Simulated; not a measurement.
# BNH (quartet): correlated methods under varied settings at scale of all distances = 1.126

What do other methods and options give for BNH (quartet) at this geometry, and how long do they take?

Program: an electronic-structure code, Gaussian basis. Level of theory: the settings change from run to run. These are calculated values, not measurements.

13 further runs of the same task are left out: 1 for a mislabelled method, 10 that didn't finish, 2 set aside as unsound or not needed.

## Step 1: What is computed

The geometry derives from a PBE0/def2-TZVP stationary point (not a proven minimum). All distances are scaled together.

3 atoms, charge 0, spin multiplicity 4.

Atoms are counted from 1 here; the program's logs count them from 0.

Bond lengths: B1–N2 1.650 Å, N2–H3 1.160 Å. Angles: B1–N2–H3 111.7°.

## Step 2: CCSDT(Q) on ROHF/cc-pVDZ

Contents of in.yaml:

```yaml
crystal:
  periodic: [false, false, false]
  atoms:
    - {symbol: B, position_ang: [0.000000, 0.089801, 0.972611]}
    - {symbol: N, position_ang: [0.000000, -0.132437, -0.662006]}
    - {symbol: H, position_ang: [0.000000, 0.877205, -1.232597]}
basis:
  gaussian: {orbitals: cc-pVDZ}
magnetization: {spin_polarized: false, initial_magnetization: 3}
correlation: {method: ccsdt_q, electrons: outside_noble_gas, diis_vectors: 2}
scf: {omitted_lower_state_checks: [cluster_reference]}
```

Started as:

```
> dft run in.yaml --threads 1 --pin off --events-out ev --progress --plain --max-ram 2393MiB
```

Standard output, shortened:

```text
Functional definition: HF
  name "HF"
  cite "Fock, Z. Phys. 61, 126 (1930) doi:10.1007/BF01340294"
  parent pbe
[...]
607 factors; integrals over basis functions are off by at most 1.3e-7 eV
[...]
mean field -2163.50876028 eV, -79.5074804614 hartree, gradient 1.7e-6 eV, S^2 3.750000; 9 other end points of the search recorded, 0 dependent functions left out
2 core orbitals not correlated: weight in the atoms' cores, before any rotation towards them, 1.000 or more for the frozen orbitals, at most 0.000 for the correlated occupied ones
reference -2163.50876028 eV, -79.5074804614 hartree; 6, 3 occupied and 25, 28 virtual orbitals, 607 factors
second order -4.74432214 eV of doubles, -0.08508664 eV of singles
cycle   1  -5.24287723 eV  change   -4.1e-1 eV  update   7.7e-2
[...]
cycle  39  -5.76635498 eV  change   -8.6e-8 eV  update   1.0e-6
perturbative correction -0.01483326 eV, -0.0005451122 hartree
Total energy: -2169.28994852 eV, -79.7199352105 hartree
Checks for a lower state left out: cluster_reference
```

Run time: 12 s. Hardware: 1 thread of Arm Neoverse V1, shared host.

From the report: correlation -5.7812 eV; T1 0.041; largest double amplitude 0.05.

## Step 3: CCSDT on ROHF/def2-SVP

Contents of in.yaml:

```yaml
crystal:
  periodic: [false, false, false]
  atoms:
    - {symbol: B, position_ang: [0.000000, 0.089801, 0.972611]}
    - {symbol: N, position_ang: [0.000000, -0.132437, -0.662006]}
    - {symbol: H, position_ang: [0.000000, 0.877205, -1.232597]}
basis:
  gaussian: {orbitals: def2-SVP}
magnetization: {spin_polarized: false, initial_magnetization: 3}
correlation: {method: ccsdt, electrons: valence}
output: {forces: true}
```

Launched as before.

Standard output, shortened:

```text
Functional definition: HF
  name "HF"
  cite "Fock, Z. Phys. 61, 126 (1930) doi:10.1007/BF01340294"
  parent pbe
[...]
607 factors; integrals over basis functions are off by at most 1.9e-7 eV
[...]
mean field -2161.53092845 eV, -79.4347964823 hartree, gradient 7.2e-6 eV, S^2 3.750000; 11 other end points of the search recorded, 0 dependent functions left out
[...]
determinant -2161.53092845 eV, -79.4347964823 hartree, with singles and doubles -2166.98645247 eV, -79.6352832922 hartree
determinant -2161.38735726 eV, -79.4295203384 hartree, with singles and doubles -2166.79654717 eV, -79.6283044012 hartree
determinant -2160.36551666 eV, -79.3919683888 hartree, with singles and doubles -2165.85103317 eV, -79.5935574023 hartree
determinant -2159.58161819 eV, -79.3631606514 hartree, with singles and doubles -2164.89812496 eV, -79.5585386715 hartree
[...]
determinant -2161.38735726 eV, -79.4295203384 hartree, with singles and doubles -2166.80123636 eV, -79.6284767254 hartree
[...]
2 core orbitals not correlated: weight in the atoms' cores, before any rotation towards them, 1.000 or more for the frozen orbitals, at most 0.000 for the correlated occupied ones
reference -2161.53092845 eV, -79.4347964823 hartree; 6, 3 occupied and 25, 28 virtual orbitals, 607 factors
second order -4.69143073 eV of doubles, -0.08158522 eV of singles
cycle   1  -5.16612207 eV  change   -3.9e-1 eV  update   7.6e-2
[...]
cycle  32  -5.66555056 eV  change   -3.0e-8 eV  update   2.7e-8
[...]
Total energy: -2167.19647901 eV, -79.6430016251 hartree
Atom 0 at     0.000000     0.089801     0.972611 Å, force     0.000000    -0.087245    -2.853325 eV/Å
Atom 1 at     0.000000    -0.132437    -0.662006 Å, force    -0.000000     2.673193     0.905087 eV/Å
Atom 2 at     0.000000     0.877205    -1.232597 Å, force     0.000000    -2.585948     1.948238 eV/Å
Dipole moment:    -0.000000     0.253153    -0.065114 e Å
```

It took 86 s on 1 thread of Arm Neoverse V1, shared host; peak memory 0.42 GiB.

From the report: correlation -5.6656 eV; T1 0.038; largest double amplitude 0.05.

## Step 4: CCSDT(Q)/B on ROHF/cc-pVDZ

in.yaml: that of step 3 with these lines changed.

```diff
@@ -7,5 +7,6 @@
 basis:
-  gaussian: {orbitals: def2-SVP}
+  gaussian: {orbitals: cc-pVDZ}
 magnetization: {spin_polarized: false, initial_magnetization: 3}
-correlation: {method: ccsdt, electrons: valence}
+correlation: {method: ccsdt_q_b, electrons: valence}
+scf: {lower_state_search: off}
 output: {forces: true}
```

The command is unchanged.

Standard output, shortened:

```text
Functional definition: HF
  name "HF"
  cite "Fock, Z. Phys. 61, 126 (1930) doi:10.1007/BF01340294"
  parent pbe
[...]
607 factors; integrals over basis functions are off by at most 1.3e-7 eV
[...]
mean field -2163.50876028 eV, -79.5074804614 hartree, gradient 1.7e-6 eV, S^2 3.750000; 0 other end points of the search recorded, 0 dependent functions left out
2 core orbitals not correlated: weight in the atoms' cores, before any rotation towards them, 1.000 or more for the frozen orbitals, at most 0.000 for the correlated occupied ones
reference -2163.50876028 eV, -79.5074804614 hartree; 6, 3 occupied and 25, 28 virtual orbitals, 607 factors
second order -4.74432214 eV of doubles, -0.08508664 eV of singles
cycle   1  -5.24287723 eV  change   -4.1e-1 eV  update   7.7e-2
[...]
cycle  31  -5.76635379 eV  change   -3.4e-8 eV  update   3.6e-8
perturbative correction -0.01483317 eV, -0.0005451090 hartree
[...]
Total energy: -2169.28994725 eV, -79.7199351638 hartree
Atom 0 at     0.000000     0.089801     0.972611 Å, force     0.000000     0.015283    -2.367100 eV/Å
Atom 1 at     0.000000    -0.132437    -0.662006 Å, force     0.000000     2.324785     0.498851 eV/Å
Atom 2 at     0.000000     0.877205    -1.232597 Å, force     0.000000    -2.340068     1.868248 eV/Å
Dipole moment:    -0.000000     0.233183    -0.104350 e Å
Checks for a lower state left out: starts, cluster_reference, orbital_swaps, neighbouring_geometries, increment
```

Wall time 1.8 min (1 thread of Arm Neoverse V1, shared host); peak memory 0.75 GiB.

From the report: correlation -5.7812 eV; T1 0.041; largest double amplitude 0.05.

## Step 5: All runs side by side

Where basis and cores are those of an earlier UCCSDT(Q)/cc-pVDZ run (-2169.2929 eV), and the state is the same kind, the miss against it is given.

```
                     level         correlated  functions  energy (eV)  from UCCSDT(Q) (meV)     time
  CCSDT(Q) on ROHF/cc-pVDZ  outside noble gas         33   -2169.2899                   3.0     12 s
    CCSDT on ROHF/def2-SVP            valence         33   -2167.1965                           86 s
CCSDT(Q)/B on ROHF/cc-pVDZ            valence         33   -2169.2899                   3.0  1.8 min
```

## Step 6: Outcome

```
quantity                                value
    runs                                    3
quickest       CCSDT(Q) on ROHF/cc-pVDZ, 12 s
 slowest  CCSDT(Q)/B on ROHF/cc-pVDZ, 1.8 min
```

In words: Total energies in different bases, with other cores or another treatment of relativity can't be set against each other. CCSDT(Q)/B on ROHF/cc-pVDZ took 9 times as long as CCSDT(Q) on ROHF/cc-pVDZ; the jobs differ in more than the method. Among the correlated runs with a miss given, it spans +3 to +3 meV.
